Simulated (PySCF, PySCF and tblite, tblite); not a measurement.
# C₅H₉F: conformers and averaged spectra

Aim: find the conformers of C₅H₉F (`FC1CCCC1`), weigh them, and average their properties.

Programs: PySCF 2.14.0 with density-fitted response routines of our own, and tblite 0.8.0. All values are computed, except where a source is named. Atoms count from 0 throughout.

### Step 1. The molecule as given

15 atoms, charge 0, multiplicity 1; geometry from: MMFF94s geometry.

Bonds of the start (Å): C1–C2 1.53, C1–C5 1.52, C1–H6 1.10, C2–C3 1.54, C2–H7 1.10, C2–H8 1.09, C3–C4 1.55, C3–H10 1.11, C3–H9 1.11, C4–C5 1.53, C4–H11 1.11, C4–H12 1.10, C5–H13 1.09, C5–H14 1.10, F0–C1 1.38.

### Step 2. GFN2-xTB relaxation, conformer 1

The job: settings as JSON, then the geometry in Å.

```
{"job": {"xc": "GFN2-xTB", "basis": "xTB", "kind": "relax"}, "charge": 0, "multiplicity": 1}
F     -1.589600    -1.907400    -0.225500
C     -0.649100    -1.030500     0.271300
C     -1.180600     0.402400     0.294200
C      0.079200     1.290900     0.241900
C      1.250100     0.346800    -0.140600
C      0.578500    -0.940400    -0.628800
H     -0.392400    -1.395000     1.274400
H     -1.797300     0.543400    -0.602000
H     -1.804200     0.600700     1.169900
H      0.268600     1.768700     1.221800
H     -0.046600     2.099500    -0.501500
H      1.867600     0.124300     0.751800
H      1.912100     0.785100    -0.908700
H      1.226300    -1.817900    -0.555900
H      0.240000    -0.838300    -1.667300
```

Started as:

```console
OMP_NUM_THREADS=1 python ens_run.py task.json out
```

This one command runs the whole study; its stages follow in the order run.

What it wrote:

```text
step      E/eV     max force
  0    -545.34011    0.537
  1    -545.35437    0.258
  2    -545.36103    0.198
  3    -545.36247    0.093
  4    -545.36306    0.049
  5    -545.36338    0.043
  6    -545.36367    0.037
  7    -545.36388    0.032
  8    -545.36401    0.021
  9    -545.36407    0.025
 10    -545.36412    0.025
 11    -545.36420    0.024
 12    -545.36431    0.033
 13    -545.36445    0.038
 14    -545.36462    0.044
 15    -545.36482    0.050
 16    -545.36506    0.047
 17    -545.36527    0.032
 18    -545.36541    0.028
 19    -545.36550    0.026
 20    -545.36561    0.029
 21    -545.36572    0.029
 22    -545.36581    0.018
 23    -545.36585    0.020
 24    -545.36587    0.019
 25    -545.36590    0.015
 26    -545.36594    0.016
 27    -545.36596    0.013
 28    -545.36599    0.010
 29    -545.36601    0.011
 30    -545.36603    0.010
 31    -545.36605    0.010
 32    -545.36606    0.011
 33    -545.36607    0.010
 34    -545.36610    0.015
 35    -545.36615    0.022
 36    -545.36623    0.025
 37    -545.36632    0.023
 38    -545.36639    0.026
 39    -545.36646    0.026
 40    -545.36659    0.032
 41    -545.36687    0.054
 42    -545.36741    0.087
 43    -545.36811    0.100
 44    -545.36925    0.078
 45    -545.37020    0.146
 46    -545.37110    0.149
 47    -545.37272    0.116
 48    -545.37444    0.140
 49    -545.37601    0.092
 50    -545.37642    0.268
 51    -545.37993    0.112
 52    -545.38162    0.091
 53    -545.38121    0.278
 54    -545.38466    0.081
 55    -545.38571    0.078
 56    -545.38441    0.318
 57    -545.38853    0.057
 58    -545.38954    0.062
 59    -545.39099    0.185
 60    -545.39242    0.088
 61    -545.39353    0.075
 62    -545.39690    0.225
 63    -545.39886    0.086
 64    -545.40032    0.104
 65    -545.39957    0.283
 66    -545.40286    0.089
 67    -545.40380    0.089
 68    -545.40536    0.106
 69    -545.40612    0.065
 70    -545.40689    0.064
 71    -545.40746    0.069
 72    -545.40804    0.055
 73    -545.40841    0.060
 74    -545.40871    0.038
 75    -545.40885    0.035
 76    -545.40900    0.024
 77    -545.40911    0.030
 78    -545.40922    0.033
 79    -545.40933    0.027
 80    -545.40942    0.019
 81    -545.40947    0.016
 82    -545.40950    0.014
 83    -545.40953    0.018
 84    -545.40956    0.016
 85    -545.40958    0.008
 86    -545.40958    0.005
 87    -545.40959    0.003
```

Relaxing gained 0.069 eV and moved the atoms by 0.64 Å on average (rms).

### Step 3. DFT optimisation, start 1: PBE0-D3(BJ)/def2-SVP

The job: settings as JSON, then the geometry in Å.

```
{"job": {"kind": "geom", "xc": "PBE0", "basis": "def2-SVP", "d3": "d3bj", "grid": 1, "maxiter": 40}, "charge": 0, "multiplicity": 1}
F     -1.624565    -1.276812    -1.013860
C     -0.758555    -1.013654     0.034422
C     -1.056241     0.370009     0.621551
C     -0.009182     1.287050    -0.007779
C      1.232543     0.400604    -0.056511
C      0.685332    -0.962627    -0.488362
H     -0.930635    -1.821931     0.752939
H     -2.077553     0.671252     0.395563
H     -0.931538     0.339170     1.704154
H      0.144689     2.199574     0.565320
H     -0.312870     1.556466    -1.019999
H      1.673814     0.329409     0.939157
H      1.990573     0.774495    -0.742385
H      1.285403    -1.789529    -0.113094
H      0.651496    -1.031198    -1.576194
```

What it wrote:

```text
step      E/eV     max force
  0     -8034.28984   0.6583
  1     -8034.33184   0.2472
  2     -8034.33408   0.4488
  3     -8034.33551   0.4164
  4     -8034.34466   0.0893
  5     -8034.34593   0.2378
  6     -8034.34872   0.0987
  7     -8034.35061   0.0225
```

Run time: 47 s. Hardware: 1 thread of Arm Neoverse V2, shared host; peak memory 0.54 GiB.

Gain 0.061 eV; displacement 0.23 Å root mean square.

### Step 4. Shieldings, conformer 1: PBE0/pcSseg-1 in chloroform

The job: settings as JSON, then the geometry in Å.

```
{"job": {"xc": "PBE0", "basis": "pcSseg-1", "solvent": "chloroform", "kind": "nmr", "pop": true}, "charge": 0, "multiplicity": 1}
F     -1.514370    -0.945682    -1.243121
C     -0.794960    -0.980148    -0.056612
C     -1.024222     0.328213     0.681379
C     -0.050899     1.280280    -0.005837
C      1.216447     0.430701    -0.123866
C      0.704595    -1.001595    -0.380232
H     -1.139074    -1.867746     0.498476
H     -2.080101     0.633340     0.642332
H     -0.745433     0.198818     1.741476
H      0.103347     2.224835     0.536105
H     -0.437880     1.528596    -1.007485
H      1.771242     0.467297     0.828545
H      1.903951     0.785417    -0.905940
H      1.239931    -1.750102     0.223514
H      0.810140    -1.299946    -1.433814
```

What it wrote:

```text
coarse grid: 12096 points
cycle   1  E = -295.3355935123  dE =  5.974e-01  |g| = 5.164e-01  |ddm| = 3.245e+00
cycle   2  E = -295.3118785654  dE =  2.371e-02  |g| = 6.663e-01  |ddm| = 7.897e-01
cycle   3  E = -295.3876059915  dE = -7.573e-02  |g| = 4.621e-02  |ddm| = 4.461e-01
cycle   4  E = -295.3878620019  dE = -2.560e-04  |g| = 2.750e-02  |ddm| = 4.633e-02
cycle   5  E = -295.3880183769  dE = -1.564e-04  |g| = 4.280e-03  |ddm| = 2.261e-02
cycle   6  E = -295.3880220910  dE = -3.714e-06  |g| = 7.153e-04  |ddm| = 3.958e-03
final grid: 115992 points
cycle   7  E = -295.4320361892  dE = -3.876e-05  |g| = 8.360e-03  |ddm| = 2.893e-02
cycle   8  E = -295.4320246247  dE =  1.156e-05  |g| = 1.131e-02  |ddm| = 1.510e-02
cycle   9  E = -295.4320532703  dE = -2.865e-05  |g| = 7.724e-04  |ddm| = 8.300e-03
cycle  10  E = -295.4320533561  dE = -8.576e-08  |g| = 2.822e-04  |ddm| = 6.863e-04
cycle  11  E = -295.4320533680  dE = -1.192e-08  |g| = 3.451e-05  |ddm| = 1.836e-04
cycle  12  E = -295.4320533682  dE = -2.294e-10  |g| = 9.960e-06  |ddm| = 3.733e-05
converged SCF energy = -295.4320533682

GIAO shielding tensors (ppm)
atom      isotropic    diamagn.    paramagn.     s11        s22        s33       span
  0 F      366.158     475.517    -109.359    287.609    370.338    440.528    152.919
  1 C       87.920     244.366    -156.446     55.709     76.998    131.053     75.344
  2 C      146.805     248.202    -101.397    131.130    149.399    159.886     28.756
  3 C      157.973     247.023     -89.050    134.442    166.595    172.881     38.438
  4 C      158.034     246.883     -88.850    133.486    166.254    174.361     40.875
  5 C      149.226     247.741     -98.514    127.349    146.888    173.442     46.093
  6 H       26.228      29.275      -3.046     22.855     25.610     30.220      7.365
  7 H       29.299      29.353      -0.054     25.378     26.651     35.868     10.490
  8 H       30.062      30.229      -0.167     25.887     27.452     36.847     10.961
  9 H       29.656      29.316       0.340     24.919     26.910     37.140     12.221
 10 H       29.685      30.075      -0.389     25.735     27.313     36.008     10.274
 11 H       29.958      29.827       0.132     24.839     27.851     37.185     12.346
 12 H       29.403      29.067       0.337     24.784     26.797     36.628     11.844
 13 H       29.213      29.308      -0.095     24.426     27.414     35.800     11.374
 14 H       29.472      29.296       0.176     25.131     27.783     35.501     10.370
```

It took 14 s on 1 thread of Arm Neoverse V2, shared host; peak memory 0.84 GiB.

This run: HOMO -8.80 eV, LUMO 1.46 eV; dipole 2.14 D.

### Step 5. Single-point energy, conformer 1: B3LYP/def2-TZVP in chloroform

Changed since step 4:

```diff
@@ -1,2 +1,2 @@
-{"job": {"xc": "PBE0", "basis": "pcSseg-1", "solvent": "chloroform", "kind": "nmr", "pop": true}, "charge": 0, "multiplicity": 1}
+{"job": {"xc": "B3LYP", "basis": "def2-TZVP", "solvent": "chloroform", "kind": "sp"}, "charge": 0, "multiplicity": 1}
 F     -1.514370    -0.945682    -1.243121
```

What it wrote:

```text
coarse grid: 12096 points
cycle   1  E = -295.8512484881  dE =  5.463e-01  |g| = 6.010e-01  |ddm| = 2.820e+00
cycle   2  E = -295.7914185689  dE =  5.983e-02  |g| = 8.614e-01  |ddm| = 1.666e+00
cycle   3  E = -295.9214173894  dE = -1.300e-01  |g| = 6.883e-02  |ddm| = 1.112e+00
cycle   4  E = -295.9219302413  dE = -5.129e-04  |g| = 4.134e-02  |ddm| = 8.042e-02
cycle   5  E = -295.9222632208  dE = -3.330e-04  |g| = 7.385e-03  |ddm| = 3.673e-02
cycle   6  E = -295.9222744731  dE = -1.125e-05  |g| = 1.278e-03  |ddm| = 7.005e-03
cycle   7  E = -295.9222748158  dE = -3.427e-07  |g| = 3.722e-04  |ddm| = 1.101e-03
final grid: 115992 points
cycle   8  E = -295.9180453016  dE = -8.626e-05  |g| = 6.790e-03  |ddm| = 9.467e-02
cycle   9  E = -295.9180346295  dE =  1.067e-05  |g| = 9.952e-03  |ddm| = 1.270e-02
cycle  10  E = -295.9180554919  dE = -2.086e-05  |g| = 7.621e-04  |ddm| = 7.517e-03
cycle  11  E = -295.9180555521  dE = -6.013e-08  |g| = 4.103e-04  |ddm| = 1.191e-03
cycle  12  E = -295.9180555808  dE = -2.870e-08  |g| = 5.463e-05  |ddm| = 4.467e-04
cycle  13  E = -295.9180555814  dE = -5.799e-10  |g| = 8.356e-06  |ddm| = 5.732e-05
converged SCF energy = -295.9180555814
```

Run time: 14 s. Hardware: 1 thread of Arm Neoverse V2, shared host; peak memory 0.92 GiB.

This run: HOMO -8.55 eV, LUMO 0.95 eV; dipole 2.15 D.

### Step 6. Couplings, conformer 1: B3LYP/pcJ-1+pcSseg-1

Changed since step 5:

```diff
@@ -1,2 +1,2 @@
-{"job": {"xc": "B3LYP", "basis": "def2-TZVP", "solvent": "chloroform", "kind": "sp"}, "charge": 0, "multiplicity": 1}
+{"job": {"xc": "B3LYP", "basis": {"default": "pcSseg-1", "H": "pcJ-1", "F": "pcJ-1"}, "nuclei": ["H", "F", "P", "Si", "B"], "kind": "j"}, "charge": 0, "multiplicity": 1}
 F     -1.514370    -0.945682    -1.243121
```

What it wrote:

```text
coarse grid: 12096 points
cycle   1  E = -295.6667812553  dE =  5.367e-01  |g| = 5.843e-01  |ddm| = 2.879e+00
cycle   2  E = -295.6138198789  dE =  5.296e-02  |g| = 8.306e-01  |ddm| = 1.059e+00
cycle   3  E = -295.7347069531  dE = -1.209e-01  |g| = 6.203e-02  |ddm| = 6.340e-01
cycle   4  E = -295.7351447226  dE = -4.378e-04  |g| = 3.701e-02  |ddm| = 6.170e-02
cycle   5  E = -295.7354168333  dE = -2.721e-04  |g| = 6.392e-03  |ddm| = 3.215e-02
cycle   6  E = -295.7354249057  dE = -8.072e-06  |g| = 1.222e-03  |ddm| = 6.303e-03
final grid: 115992 points
cycle   7  E = -295.7882715043  dE = -7.672e-05  |g| = 7.460e-03  |ddm| = 2.877e-02
cycle   8  E = -295.7882578597  dE =  1.364e-05  |g| = 1.117e-02  |ddm| = 1.381e-02
cycle   9  E = -295.7882837076  dE = -2.585e-05  |g| = 6.986e-04  |ddm| = 8.164e-03
cycle  10  E = -295.7882837660  dE = -5.837e-08  |g| = 3.823e-04  |ddm| = 7.853e-04
cycle  11  E = -295.7882837912  dE = -2.513e-08  |g| = 3.492e-05  |ddm| = 2.756e-04
cycle  12  E = -295.7882837914  dE = -2.243e-10  |g| = 9.619e-06  |ddm| = 3.662e-05
converged SCF energy = -295.7882837914

Indirect spin-spin couplings (Hz)
  i      j    bonds     total        FC       PSO       DSO        SD
  0 F    6 H    2     60.891    57.154     8.239    -0.909    -3.593
  0 F    7 H    3     16.707    15.651     1.262     0.246    -0.452
  0 F    8 H    3     39.930    41.527     0.547    -1.928    -0.217
  0 F    9 H    4      0.379     0.638     1.322    -1.404    -0.178
  0 F   10 H    4      0.641     0.976    -1.069     0.920    -0.186
  0 F   11 H    4      2.928     3.002     1.580    -1.558    -0.097
  0 F   13 H    3     29.994    30.661     1.240    -1.626    -0.281
  0 F   14 H    3     39.290    39.424     0.009     0.760    -0.903
  6 H    7 H    3      0.590     0.761     0.667    -0.838         -
  6 H    8 H    3      4.368     4.367    -0.215     0.215         -
  6 H    9 H    4      0.467     0.741     1.609    -1.883         -
  6 H   10 H    4     -0.878    -0.543     1.657    -1.992         -
  6 H   11 H    4     -0.274    -0.070     0.842    -1.047         -
  6 H   12 H    4     -0.681    -0.391     1.669    -1.958         -
  6 H   13 H    3      6.661     6.628    -0.447     0.480         -
  6 H   14 H    3      0.283     0.548     1.219    -1.484         -
  7 H    8 H    2    -14.624   -14.617     1.943    -1.950         -
  7 H    9 H    3      0.529     0.703     0.704    -0.878         -
  7 H   10 H    3      5.949     5.992    -0.019    -0.024         -
  7 H   11 H    4     -0.798    -0.527     1.461    -1.732         -
  7 H   12 H    4      1.501     1.760     1.622    -1.880         -
  7 H   13 H    4     -0.816    -0.520     1.600    -1.897         -
  7 H   14 H    4      1.974     2.271     1.548    -1.845         -
  8 H    9 H    3      6.653     6.721     0.126    -0.193         -
  8 H   10 H    3     15.329    15.738     2.251    -2.661         -
  8 H   11 H    4     -0.183    -0.275    -0.885     0.977         -
  8 H   12 H    4     -0.529    -0.250     1.522    -1.802         -
  8 H   13 H    4      0.391     0.473     0.002    -0.085         -
  9 H   10 H    2    -13.445   -13.416     1.982    -2.012         -
  9 H   11 H    3      7.387     7.420    -0.055     0.022         -
  9 H   12 H    3      0.363     0.572     0.850    -1.058         -
  9 H   13 H    4      0.557     0.810     1.420    -1.673         -
  9 H   14 H    4     -1.074    -0.799     1.565    -1.840         -
 10 H   11 H    3     14.306    14.702     2.195    -2.591         -
 10 H   12 H    3      7.949     7.983    -0.100     0.065         -
 10 H   13 H    4     -0.865    -0.563     1.636    -1.938         -
 10 H   14 H    4     -0.374    -0.308    -0.122     0.056         -
 11 H   12 H    2    -14.286   -14.258     2.011    -2.040         -
 11 H   13 H    3     12.772    12.738    -0.433     0.467         -
 11 H   14 H    3      9.740    10.089     1.902    -2.251         -
 12 H   13 H    3      1.668     1.943     1.273    -1.548         -
 12 H   14 H    3     11.001    10.977    -0.337     0.361         -
 13 H   14 H    2    -16.887   -16.885     1.896    -1.898         -
```

It took 26 s on 1 thread of Arm Neoverse V2, shared host; peak memory 0.89 GiB.

This run: HOMO -8.63 eV, LUMO 0.92 eV; dipole 1.79 D.

### Step 7. Averages: properties at PBE0/pcSseg-1 in chloroform

The job: settings as JSON, then the geometry in Å.

```
{"job": {"study": "conf", "smiles": "FC1CCCC1", "search": {"seed": 9729, "n_embed": 90, "ff_keep": 14, "window": 3.0, "nmax": 8, "temps": [200, 250, 298.15, 350, 400], "t_ref": 298.15, "order": 0.0005, "geom": true}, "level": {"nmr": {"xc": "PBE0", "basis": "pcSseg-1", "solvent": "chloroform"}, "sp": {"xc": "B3LYP", "basis": "def2-TZVP", "solvent": "chloroform"}, "j": {"xc": "B3LYP", "basis": {"default": "pcSseg-1", "H": "pcJ-1", "F": "pcJ-1"}, "nuclei": ["H", "F", "P", "Si", "B"], "top": 4}}, "kind": "conf"}, "charge": 0, "multiplicity": 1}
F     -1.514370    -0.945682    -1.243121
C     -0.794960    -0.980148    -0.056612
C     -1.024222     0.328213     0.681379
C     -0.050899     1.280280    -0.005837
C      1.216447     0.430701    -0.123866
C      0.704595    -1.001595    -0.380232
H     -1.139074    -1.867746     0.498476
H     -2.080101     0.633340     0.642332
H     -0.745433     0.198818     1.741476
H      0.103347     2.224835     0.536105
H     -0.437880     1.528596    -1.007485
H      1.771242     0.467297     0.828545
H      1.903951     0.785417    -0.905940
H      1.239931    -1.750102     0.223514
H      0.810140    -1.299946    -1.433814
```

What it wrote:

```text
conformer  sym    E(xTB)   E(DFT)   G(298.15 K)  weight  dipole/D
    1     C1      0.000    0.000    0.000   1.0000    2.148

mean shielding (ppm) by class
class atoms           200 K      250 K   298.15 K      350 K      400 K
  0 F  0            366.158    366.158    366.158    366.158    366.158
  1 C  1              87.92      87.92      87.92      87.92      87.92
  2 C  2,5          148.016    148.016    148.016    148.016    148.016
  3 C  3,4          158.003    158.003    158.003    158.003    158.003
  4 H  6             26.228     26.228     26.228     26.228     26.228
  5 H  7,14          29.385     29.385     29.385     29.385     29.385
  6 H  8,13          29.638     29.638     29.638     29.638     29.638
  7 H  9,11          29.807     29.807     29.807     29.807     29.807
  8 H  10,12         29.544     29.544     29.544     29.544     29.544
```

It took 55 s on 1 thread of Arm Neoverse V2, shared host. This counts the runs that the step sums up.

The search (ETKDG and KDG, MMFF94s, GFN2-xTB) embedded 90 structures, kept 2 distinct ones after the force field and 1 after xTB; 1 was carried on (window 3.0 kcal/mol at the search's own energies). Energies: B3LYP/def2-TZVP in chloroform with D3(BJ).

Conformer by conformer (298 K):

```tsv
no.	group	mirror pair	ΔE xTB	ΔE DFT	ΔG	weight (%)	μ (D)	A, B, C (GHz)
1	C1	yes	0.00	0.00	0.00	100.0	2.15	5.44, 3.44, 2.72
```

Energies in kcal/mol. ΔG holds xTB vibrations and rotation, symmetry numbers and mirror pairs.

Shifts against references run at the same level (19F CFCl3 179.6, 1H TMS 31.25, 13C TMS 185.2 ppm of shielding), by class of atoms, at 298 K:

```tsv
atoms	environment	average	measured
C1	sp3 CH bonded to F	97.2	95.5
C2, C5	sp3 CH2 in a ring	37.1	32.8
C3, C4	sp3 CH2 in a ring	27.2	22.5
H6	hydrogen on an sp3 CH bonded to F	5.02	–
H7, H14	hydrogen on an sp3 CH2 in a ring	1.86	–
H10, H12	hydrogen on an sp3 CH2 in a ring	1.70	–
H8, H13	hydrogen on an sp3 CH2 in a ring	1.61	–
H9, H11	hydrogen on an sp3 CH2 in a ring	1.44	–
F0	fluorine on an sp3 carbon	-186.5	–
```

Measured: solution, not stated per compound (mostly CDCl3 or CCl4); Pretsch, Buehlmann, Badertscher, Structure Determination of Organic Compounds, 4th ed. (2009).

Couplings (Hz, B3LYP/pcJ-1+pcSseg-1; one pair named for each class, the eight largest averages at most for each number of bonds), from conformers that hold 100 % of the weight:

```tsv
pair	bonds	average
F0–H6	2	60.9
H7–H8	2	-15.8
H9–H10	2	-13.9
F0–H8	3	35.0
F0–H7	3	28.0
H8–H9	3	9.7
H8–H10	3	8.5
H7–H10	3	8.5
H10–H12	3	8.0
H9–H11	3	7.4
H9–H12	3	7.3
H7–H14	4	2.0
F0–H9	4	1.6
H7–H11	4	-0.9
H6–H10	4	-0.8
H8–H12	4	-0.7
H7–H12	4	0.6
```

Effective distances for nuclear Overhauser effects, ⟨r⁻⁶⟩^(−1/6) as a mean over all pairs of two classes, so longer than the nearest pair where a class holds remote atoms (Å): H9···H10 1.97; H7···H8 1.99; H6···H8 2.42; H8···H9 2.61; H7···H10 2.69; H6···H7 2.73; H7···H9 3.12; H8···H10 3.21.

### Step 8. Outcome

| quantity | value |
| --- | --- |
| conformers | 1; the first in weight is no. 1 (C1), 100 % at 298 K |
| root-mean-square dipole | 2.15 D |
| averaged 13C shifts (PBE0/pcSseg-1 in chloroform) | 97.2, 37.1, 27.2 ppm |
| averaged 1H shifts (PBE0/pcSseg-1 in chloroform) | 5.02, 1.86, 1.70, 1.61, 1.44 ppm |
| averaged 19F shifts (PBE0/pcSseg-1 in chloroform) | -186.5 ppm |

In words: The search found one conformer in the window, so the averages are its own values. Against 3 measured 13C shifts the average misses by 3.6 ppm. Vibration is missing from the shifts, so part of that gap is not the functional's.
